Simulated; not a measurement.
# AlH3− (doublet): the correlation ladder, aug-cc-pVDZ

Aim: climb from Hartree-Fock through coupled cluster and multireference methods for AlH3− (doublet) at one geometry and basis, and see what each rung misses.

Computed with an electronic-structure code, Gaussian basis. Level: aug-cc-pVDZ, core rule «outside noble gas», up to 5 orbitals frozen.

To be run: UHF; CCSD(T) on ROHF; CCSD(T) on UHF; BCCD(T) on ROHF; CISD; CCSDT(Q) on ROHF; CCSDT(Q) on UHF; CASSCF and MRCISD+Q, 7 electrons in 7 orbitals; CASSCF and NEVPT2, 7 electrons in 7 orbitals.

6 further runs of the same task are left out: 2 for a known fault of the program, 4 set aside as unsound or not needed.

## 1. The system

The geometry is a PBE0/def2-TZVP stationary point (not a proven minimum) of the parent state, kept for this charge and spin.

4 atoms, charge -1, spin multiplicity 2.

Atoms are counted from 1 here; the program's logs count them from 0.

Bond lengths: Al1–H2 1.586 Å, Al1–H3 1.586 Å, Al1–H4 1.586 Å. Angles: H2–Al1–H3 120.0°, H2–Al1–H4 120.0°, H3–Al1–H4 120.0°.

As a file:

```xyz
4
AlH3
Al    0.0000    0.0000    0.0000
H     1.5858    0.0151   -0.0001
H    -0.8059    1.3658   -0.0028
H    -0.7799   -1.3808    0.0029
```

In the tables R marks a restricted open-shell determinant and U an unrestricted one; 'valence' is the active space of 7 electrons in 7 orbitals; energies count from the table's Hartree-Fock row.

## 2. UHF

in.yaml reads:

```yaml
crystal:
  periodic: [false, false, false]
  atoms:
    - {symbol: Al, position_ang: [0.000000, 0.000000, 0.000000]}
    - {symbol: H, position_ang: [1.585776, 0.015051, -0.000083]}
    - {symbol: H, position_ang: [-0.805923, 1.365794, -0.002790]}
    - {symbol: H, position_ang: [-0.779853, -1.380845, 0.002873]}
basis:
  gaussian: {orbitals: aug-cc-pVDZ}
total_charge: -1
magnetization: {spin_polarized: true, initial_magnetization: 1}
hamiltonian: {xc: hf}
output: {orbitals: {seedname: orbitals}}
```

On the command line:

```
$ dft run in.yaml --threads 1 --pin off --events-out ev --progress --plain --max-ram 4096MiB --backend cpu
```

Log:

```text
Functional definition: HF
  name "HF"
  cite "Fock, Z. Phys. 61, 126 (1930) doi:10.1007/BF01340294"
  parent pbe
  exchange = exact_x
  correlation = 0
627 factors; their error is unknown
mean field evaluation 1: about -6628.1089 eV, gradient 8.1e0 eV
mean field evaluation 2: about -6628.9807 eV, gradient 2.0e0 eV
mean field evaluation 4: about -6629.0542 eV, gradient 2.9e-1 eV
mean field evaluation 8: about -6629.0592 eV, gradient 5.2e-2 eV
mean field evaluation 16: about -6628.7763 eV, gradient 2.6e0 eV
mean field evaluation 32: about -6628.3695 eV, gradient 4.3e0 eV
mean field evaluation 64: about -6627.9332 eV, gradient 4.0e0 eV
mean field evaluation 96: about -6628.9807 eV, gradient 2.0e0 eV
mean field -6629.30015495 eV, -243.6222871933 hartree, gradient 1.7e-5 eV, S^2 0.756689; 3 other end points of the search recorded, 0 dependent functions left out
reference -6629.30015495 eV, -243.6222871933 hartree; 9, 8 occupied and 45, 46 virtual orbitals, 627 factors
Total energy: -6629.30015495 eV, -243.6222871933 hartree
```

Run time: 0.67 s. Hardware: 1 thread of AMD EPYC 7R13, shared host.

From the report: ⟨S²⟩ of the determinant 0.757 (pure doublet: 0.75).

## 3. CCSD(T) on ROHF

in.yaml, as its differences from that of step 2:

```diff
@@ -10,4 +10,4 @@
 total_charge: -1
-magnetization: {spin_polarized: true, initial_magnetization: 1}
-hamiltonian: {xc: hf}
-output: {orbitals: {seedname: orbitals}}
+magnetization: {spin_polarized: false, initial_magnetization: 1}
+correlation: {method: ccsd_t, electrons: outside_noble_gas}
+output: {forces: true}
```

Launched as before.

Log (excerpt; [...] marks lines left out):

```text
Functional definition: HF
  name "HF"
  cite "Fock, Z. Phys. 61, 126 (1930) doi:10.1007/BF01340294"
  parent pbe
[...]
522 factors; integrals over basis functions are off by at most 5.6e-4 eV
[...]
mean field -6629.27219106 eV, -243.6212595395 hartree, gradient 6.1e-6 eV, S^2 0.750000; 18 other end points of the search recorded, 0 dependent functions left out
[...]
determinant -6629.27219106 eV, -243.6212595395 hartree, with singles and doubles -6632.59780949 eV, -243.7434737624 hartree
determinant -6628.66794980 eV, -243.5990540825 hartree, with singles and doubles -6631.62011608 eV, -243.7075441923 hartree
determinant -6628.66755288 eV, -243.5990394961 hartree, with singles and doubles -6631.62036588 eV, -243.7075533725 hartree
determinant -6628.41094865 eV, -243.5896094646 hartree, with singles and doubles -6631.45372018 eV, -243.7014292560 hartree
[...]
5 core orbitals not correlated: weight in the atoms' cores, before any rotation towards them, 1.000 or more for the frozen orbitals, at most 0.000 for the correlated occupied ones
reference -6629.27219106 eV, -243.6212595395 hartree; 4, 3 occupied and 45, 46 virtual orbitals, 522 factors
second order -2.52086426 eV of doubles, -0.01362647 eV of singles
cycle   1  -3.29758210 eV  change   -1.0e-1 eV  update   1.5e-2
[...]
cycle  12  -3.30261498 eV  change   -4.5e-8 eV  update   1.2e-7
perturbative correction -0.06851924 eV, -0.0025180355 hartree
[...]
Total energy: -6632.64332528 eV, -243.7451464370 hartree
Atom 0 at     0.000000     0.000000     0.000000 Å, force    -0.000001    -0.000000     0.000000 eV/Å
Atom 1 at     1.585776     0.015051    -0.000083 Å, force     0.407947     0.003872    -0.000021 eV/Å
Atom 2 at    -0.805923     1.365794    -0.002790 Å, force    -0.207326     0.351355    -0.000718 eV/Å
Atom 3 at    -0.779853    -1.380845     0.002873 Å, force    -0.200620    -0.355227     0.000739 eV/Å
Dipole moment:     0.000000     0.000000    -0.000000 e Å
```

Run time: 9.5 s. Hardware: 1 thread of AMD EPYC 7R13, shared host.

From the report: correlation -3.3711 eV; T1 0.043; largest double amplitude 0.04.

## 4. CCSD(T) on UHF

in.yaml, as its differences from that of step 3:

```diff
@@ -10,3 +10,3 @@
 total_charge: -1
-magnetization: {spin_polarized: false, initial_magnetization: 1}
+magnetization: {spin_polarized: true, initial_magnetization: 1}
 correlation: {method: ccsd_t, electrons: outside_noble_gas}
```

Same command.

Log (excerpt; [...] marks lines left out):

```text
Functional definition: HF
  name "HF"
  cite "Fock, Z. Phys. 61, 126 (1930) doi:10.1007/BF01340294"
  parent pbe
[...]
522 factors; integrals over basis functions are off by at most 5.6e-4 eV
[...]
mean field -6629.30058341 eV, -243.6223029390 hartree, gradient 9.5e-7 eV, S^2 0.756689; 21 other end points of the search recorded, 0 dependent functions left out
determinant -6629.30058341 eV, -243.6223029390 hartree, with singles and doubles -6632.59761652 eV, -243.7434666711 hartree
determinant -6628.66805191 eV, -243.5990578351 hartree, with singles and doubles -6631.62023040 eV, -243.7075483934 hartree
determinant -6628.66766881 eV, -243.5990437566 hartree, with singles and doubles -6631.62045712 eV, -243.7075567252 hartree
determinant -6628.41123367 eV, -243.5896199387 hartree, with singles and doubles -6631.45368720 eV, -243.7014280437 hartree
[...]
5 core orbitals not correlated: weight in the atoms' cores, before any rotation towards them, 1.000 or more for the frozen orbitals, at most 0.000 for the correlated occupied ones
reference -6629.30058341 eV, -243.6223029390 hartree; 4, 3 occupied and 45, 46 virtual orbitals, 522 factors
second order -2.51925295 eV of doubles, -0.00000000 eV of singles
cycle   1  -3.26992409 eV  change   -1.0e-1 eV  update   1.5e-2
[...]
cycle  12  -3.27545849 eV  change   -7.4e-8 eV  update   1.7e-7
perturbative correction -0.06761946 eV, -0.0024849694 hartree
[...]
Total energy: -6632.64366136 eV, -243.7451587878 hartree
Atom 0 at     0.000000     0.000000     0.000000 Å, force    -0.000001    -0.000000    -0.000000 eV/Å
Atom 1 at     1.585776     0.015051    -0.000083 Å, force     0.407788     0.003870    -0.000021 eV/Å
Atom 2 at    -0.805923     1.365794    -0.002790 Å, force    -0.207245     0.351217    -0.000717 eV/Å
Atom 3 at    -0.779853    -1.380845     0.002873 Å, force    -0.200541    -0.355088     0.000739 eV/Å
Dipole moment:     0.000000     0.000000    -0.000000 e Å
```

It took 8 s on 1 thread of AMD EPYC 7R13, shared host.

From the report: ⟨S²⟩ of the determinant 0.757 (pure doublet: 0.75); correlation -3.3431 eV; T1 0.032; largest double amplitude 0.04.

## 5. BCCD(T) on ROHF

in.yaml, as its differences from that of step 4:

```diff
@@ -10,4 +10,3 @@
 total_charge: -1
-magnetization: {spin_polarized: true, initial_magnetization: 1}
-correlation: {method: ccsd_t, electrons: outside_noble_gas}
-output: {forces: true}
+magnetization: {spin_polarized: false, initial_magnetization: 1}
+correlation: {method: bccd_t, electrons: outside_noble_gas}
```

The command is unchanged.

Log (excerpt; [...] marks lines left out):

```text
Functional definition: HF
  name "HF"
  cite "Fock, Z. Phys. 61, 126 (1930) doi:10.1007/BF01340294"
  parent pbe
[...]
522 factors; integrals over basis functions are off by at most 5.6e-4 eV
[...]
mean field -6629.27219106 eV, -243.6212595395 hartree, gradient 6.1e-6 eV, S^2 0.750000; 18 other end points of the search recorded, 0 dependent functions left out
[...]
determinant -6629.27219106 eV, -243.6212595395 hartree, with singles and doubles -6632.59780949 eV, -243.7434737624 hartree
determinant -6628.66794980 eV, -243.5990540825 hartree, with singles and doubles -6631.62011608 eV, -243.7075441923 hartree
determinant -6628.66755288 eV, -243.5990394961 hartree, with singles and doubles -6631.62036588 eV, -243.7075533725 hartree
determinant -6628.41094865 eV, -243.5896094646 hartree, with singles and doubles -6631.45372018 eV, -243.7014292560 hartree
determinant -6627.75321633 eV, -243.5654382476 hartree, with singles and doubles -6630.96808215 eV, -243.6835823873 hartree
determinant -6627.15285007 eV, -243.5433751944 hartree, with singles and doubles -6630.35766721 eV, -243.6611500520 hartree
determinant -6626.60956630 eV, -243.5234098843 hartree, with singles and doubles -6629.66773623 eV, -243.6357955563 hartree
determinant -6626.60475086 eV, -243.5232329200 hartree, with singles and doubles -6629.65680726 eV, -243.6353939240 hartree
5 core orbitals not correlated: weight in the atoms' cores, before any rotation towards them, 1.000 or more for the frozen orbitals, at most 0.000 for the correlated occupied ones
reference -6629.27219106 eV, -243.6212595395 hartree; 4, 3 occupied and 45, 46 virtual orbitals, 522 factors
second order -2.52086426 eV of doubles, -0.01362647 eV of singles
cycle   1  -3.30171848 eV  change   -1.1e-1 eV  update   1.8e-2
[...]
cycle   9  -3.30177532 eV  change    1.6e-6 eV  update   6.7e-6
perturbative correction -0.07030148 eV, -0.0025835316 hartree
Total energy: -6632.64426786 eV, -243.7451810762 hartree
```

Run time: 6.5 s. Hardware: 1 thread of AMD EPYC 7R13, shared host.

From the report: correlation -3.3721 eV; largest double amplitude 0.04.

## 6. CISD

in.yaml, as its differences from that of step 5:

```diff
@@ -11,2 +11,2 @@
 magnetization: {spin_polarized: false, initial_magnetization: 1}
-correlation: {method: bccd_t, electrons: outside_noble_gas}
+correlation: {active_space: {ras: {orbitals: [3, 1, 45], electrons: 7, max_holes: 2, max_particles: 2}, fixed_orbitals: true}}
```

Same command.

Log:

```text
Functional definition: HF
  name "HF"
  cite "Fock, Z. Phys. 61, 126 (1930) doi:10.1007/BF01340294"
  parent pbe
  exchange = exact_x
  correlation = 0
522 factors; integrals over basis functions are off by at most 5.6e-4 eV
mean field evaluation 1: about -6628.2452 eV, gradient 1.2e1 eV
mean field evaluation 2: about -6628.2440 eV, gradient 1.2e1 eV
mean field evaluation 4: about -6629.2666 eV, gradient 6.8e-1 eV
mean field evaluation 8: about -6629.2722 eV, gradient 1.5e-3 eV
mean field evaluation 16: about -6628.6679 eV, gradient 1.4e-4 eV
mean field evaluation 32: about -6628.6679 eV, gradient 2.9e-6 eV
mean field evaluation 64: about -6628.6725 eV, gradient 1.9e-1 eV
mean field evaluation 96: about -6628.7150 eV, gradient 4.0e-1 eV
mean field -6629.27219106 eV, -243.6212595395 hartree, gradient 6.1e-6 eV, S^2 0.750000; 13 other end points of the search recorded, 0 dependent functions left out
reference -6629.27219106 eV, -243.6212595395 hartree; 9, 8 occupied and 45, 46 virtual orbitals, 522 factors
state -6632.40120348 eV, -243.7362486248 hartree
Total energy: -6632.40120348 eV, -243.7362486248 hartree
```

It took 2.3 s on 1 thread of AMD EPYC 7R13, shared host.

From the report: 13,912 determinants.

(Part 1 of 2 ends here.)
